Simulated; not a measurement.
We consider chalcopyrite AgAlSe2, described by revPBE (PAW).

Run with plane-wave cutoff 520 eV, 8×8×8 k mesh, Fermi–Dirac smearing 0.01 eV, no spin polarisation, scalar-relativistic PAW data made under PBE.

Computed at the level's own relaxed cell.

**Question.** Give the computed bulk modulus B0, lattice parameter c, lattice constant a and band gap.

**Answer.** 
- bulk modulus B0: 47.2 GPa
- lattice parameter c: 11.182 Å
- lattice constant a: 6.099 Å
- band gap: 1.16 eV

Measured, for comparison: band gap 2.55 eV (temperature not stated, no zero-point or thermal correction, direct or pseudo-direct at Γ; as tabulated in Ghosh et al. (2024), arXiv:2401.16805).

Note: the volume lies 9 % above that of the published cell; the bulk modulus comes from volumes at which shape and atoms were relaxed.

Spin–orbit coupling is not included.

It cost around 40 core-minutes (rough) of CPU time.
